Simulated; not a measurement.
## PBE against other levels and measurement: A-type hexagonal La2O3

Programs: an electronic-structure code.

Question: For which of these properties of A-type hexagonal La2O3 does PBE miss the measurement, in which direction and by how much: lattice constant a, lattice parameter c, bulk modulus, formation enthalpy?

Answer: PBE is well off the measurement for the formation enthalpy (+0.327 eV/atom, at least halved by LDA, r²SCAN).  In between, or not called against an uncorrected reference: lattice constant a (+0.18 %), lattice parameter c (+0.93 %), bulk modulus (-3.5 %).

```tsv
property	PBE	LDA	PBEsol	r²SCAN	HSE06	reference	PBE less reference
equilibrium lattice constant a (Å)	3.941	3.883	3.906	3.935	3.919	3.934*	+0.18 %
lattice parameter c (Å)	6.187	5.951	6.040	6.126	6.138	6.13*	+0.93 %
bulk modulus (GPa)	109	124	117	116	–	113*	-3.5 %
cohesive energy (eV/atom)	6.96	8.07	7.40	6.97	6.71	7.07	not scored
band gap (eV), all with SOC	3.82 (indirect)	–	–	4.21	–	–	–
electronic dielectric constant ε∞	4.77	4.90	4.89	4.45	–	–	–
static dielectric constant	30.7	24.3	26.6	26.1	–	–	–
elastic constant C11 (GPa)	196	233	216	212	–	–	–
elastic constant C33 (GPa)	129	138	133	134	–	–	–
elastic constant C44 (GPa)	55.9	70.2	64.3	63.7	–	–	–
Voigt–Reuss–Hill bulk modulus (GPa)	114	132	124	122	–	–	–
polycrystal shear modulus (GPa)	36.6	48.7	43.8	42.7	–	–	–
formation enthalpy (eV/atom)	-3.393	-3.721	-3.464	-3.682	-3.513	-3.72*	+0.327 eV/atom
Γ–Γ gap (eV), all with SOC	4.33	–	–	4.88	–	–	–
```

Where no measured value is used, PBE differs from r²SCAN by -0.39 eV in the band gap; from r²SCAN by +7.2 % in the high-frequency dielectric constant; from r²SCAN by +17.6 % in the static dielectric constant; from r²SCAN by -7.5 % in the elastic constant C11; from r²SCAN by -3.7 % in the elastic constant C33; from r²SCAN by -12.2 % in the elastic constant C44; from r²SCAN by -6.6 % in the Voigt–Reuss–Hill bulk modulus; from r²SCAN by -14.3 % in the Voigt–Reuss–Hill shear modulus; from r²SCAN by -0.55 eV in the direct gap at Γ.

A star marks values at room or unstated temperature without corrections; heat and zero-point motion as a rule enlarge cells and lower moduli and gaps.

Called well off beyond 0.150 eV/atom for the formation enthalpy (bounds picked here from the quality of each reference); against an uncorrected reference the lattice constant a is called beyond 0.5 % where a correction would as a rule widen the miss, else beyond 3 %; against an uncorrected reference the lattice parameter c is called beyond 1 % where a correction would as a rule widen the miss, else beyond 3 %; against an uncorrected reference the bulk modulus is called beyond 10 % where a correction would as a rule widen the miss, else beyond 20 %.

Not scored: cohesive energy (spin–orbit coupling left out).

Free atoms are spin-polarised, in the lowest state found; at levels without +SOC their spin–orbit coupling is left out.

Except in the two gap rows, spin–orbit coupling is left out, also for the solids with elements from indium on (A-type hexagonal La2O3); its size isn't shown.

Differences are worked out from the printed values.

The references are measured values: lattice constant a room temperature, lattice parameter c temperature unstated, bulk modulus room temperature, cohesive energy derived from tabulated measurements, formation enthalpy room temperature.

Unless a row names a cell, each level is at its own relaxed cell.

Density-functional gaps are differences of (generalised) Kohn–Sham levels.

Caveats: exact exchange on metals is sensitive to the k mesh and can open a false gap (HSE06); the free atom's electronic state is in doubt (PBE, LDA, PBEsol, r²SCAN, HSE06). The program's density-functional and Hartree–Fock values are scalar-relativistic unless marked +SOC, with PAW data made under PBE.

References as tabulated in Santana et al. (2016), arXiv:1608.06321; Rustad et al. (2011), arXiv:1107.4261; Zhang et al. (2018), doi:10.1038/s41524-018-0065-z. Worked out here from the CRC Handbook's enthalpies at 298 K, with a Debye model for the thermal and zero-point parts: La2O3.
